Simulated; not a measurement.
**CO (carbon monoxide) at CAM-B3LYP/aug-cc-pVTZ**

Aim: the vertical ionisation energy of CO (carbon monoxide) at CAM-B3LYP/aug-cc-pVTZ, from 2 runs. 

The calculation is run with an electronic-structure code.

38 further runs of the same task are left out: 38 set aside as unsound or not needed.

**The experiment to reproduce.**

From NIST CCCBDB, for the gas: vertical ionisation energy 14.01 eV.

How close the calculation comes is told below.

**1. Starting point**

The species is CO (2 atoms), meant as a singlet with charge 0. As SMILES, `[C-]#[O+]`. The coordinates come from a PBE0-D4/def2-TZVP relaxation.

Bond lengths: C1–O2 1.123 Å.

**2. A single-point energy at CAM-B3LYP/aug-cc-pVTZ**

job.yaml

```yaml
crystal:
  periodic: [false, false, false]
  atoms:
    - {symbol: C, position_ang: [0.479900, -0.155100, 0.247200]}
    - {symbol: O, position_ang: [-0.479900, 0.155100, -0.247200]}
basis:
  gaussian:
    orbitals: aug-cc-pVTZ
hamiltonian:
  xc: {name: CAM-B3LYP}
accuracy: high
output: {orbitals: {seedname: orbitals}}
```

Command:

```sh
dft run job.yaml --threads 1 --pin off --max-ram 3480MiB --events-out events.jsonl --progress --plain --runs-dir runs
```

The log of the run:

```text
Warning: RAYON_NUM_THREADS=1 ignored (pool sized by the plan → 1); use --threads N
Functional definition: CAM-B3LYP
  name "CAM-B3LYP"
  parameter alpha = 0.19
  parameter beta = 0.46
  parameter omega = 0.33/bohr
  parameter ac = 0.81
  exchange = (1 - alpha - beta)*b88_x + beta*b88_x_sr(omega) + alpha*exact_x + beta*exact_x_lr(omega)
  correlation = (1 - ac)*vwn5_c + ac*lyp_c
1246 factors; integrals over basis functions are off by at most 3.0e-9 eV
292 factors; integrals over basis functions are off by at most 1.6e-9 eV
mean field evaluation 1: about -3081.6371 eV, gradient 3.5e1 eV
mean field evaluation 2: about -3078.8436 eV, gradient 5.5e1 eV
mean field evaluation 4: about -3083.4729 eV, gradient 6.3e-1 eV
mean field evaluation 8: about -3083.4739 eV, gradient 1.0e-2 eV
mean field evaluation 16: about -3083.4739 eV, gradient 2.8e-7 eV
mean field -3083.47388952 eV, -113.3155753864 hartree, gradient 3.5e-8 eV, S^2 0.000000; 0 other end points of the search recorded, 0 dependent functions left out
reference -3083.47390338 eV, -113.3155758954 hartree; 7, 7 occupied and 85, 85 virtual orbitals, 1246 factors
Total energy: -3083.47390338 eV, -113.3155758954 hartree
```

Run time: 2.3 s. Hardware: 1 thread of Arm Neoverse V2, shared host; peak memory 0.18 GiB.

**3. The doublet cation**

job.yaml, as its differences from that of step 2:

```diff
@@ -8,2 +8,6 @@
     orbitals: aug-cc-pVTZ
+total_charge: 1
+magnetization:
+  spin_polarized: true
+  initial_magnetization: 1
 hamiltonian:
```

Command:

```sh
dft run job.yaml --threads 1 --pin off --max-ram 3480MiB --events-out events.jsonl --progress --plain --runs-dir runs
```

The log of the run, cut to the lines that bear on the results:

```text
Warning: RAYON_NUM_THREADS=1 ignored (pool sized by the plan → 1); use --threads N
[... 8 set-up lines as earlier in the session ...]
1246 factors; integrals over basis functions are off by at most 3.0e-9 eV
292 factors; integrals over basis functions are off by at most 1.6e-9 eV
mean field evaluation 1: about -3055.0459 eV, gradient 6.7e1 eV
mean field evaluation 2: about -2982.3246 eV, gradient 1.4e2 eV
mean field evaluation 4: about -3069.1707 eV, gradient 2.1e0 eV
mean field evaluation 8: about -3069.2025 eV, gradient 3.3e-1 eV
mean field evaluation 16: about -3069.2076 eV, gradient 1.1e-4 eV
mean field -3069.20764779 eV, -112.7913006725 hartree, gradient 1.3e-8 eV, S^2 0.767489; 0 other end points of the search recorded, 0 dependent functions left out
reference -3069.20766007 eV, -112.7913011241 hartree; 7, 6 occupied and 85, 86 virtual orbitals, 1246 factors
Total energy: -3069.20766007 eV, -112.7913011241 hartree
```

Run time: 3.6 s. Hardware: 1 thread of Arm Neoverse V2, shared host; peak memory 0.21 GiB.

**4. Summary of results**

Level: CAM-B3LYP/aug-cc-pVTZ.

| quantity | value |
| --- | --- |
| singlet CO: total energy | -113.31558 Eh |
| singlet CO: HOMO energy | -12.37 eV |
| singlet CO: LUMO energy | 0.35 eV |
| singlet CO: HOMO–LUMO gap | 12.71 eV |
| doublet cation: total energy | -112.79130 Eh |
| doublet cation: HOMO energy (highest over α and β) | -25.21 eV |
| doublet cation: LUMO energy (lowest over α and β) | -16.13 eV |
| doublet cation: ⟨S²⟩ | 0.767 |
| vertical ionisation energy (to the doublet cation) | 14.266 eV |

What this shows: The vertical ionisation energy comes to 14.27 eV (1376 kJ/mol). The negative HOMO energy of the first species, 12.37 eV, lies 1.90 eV below that difference. The measured vertical value is 14.01 eV (NIST CCCBDB): this level is 0.26 eV (1.8 %) too high.
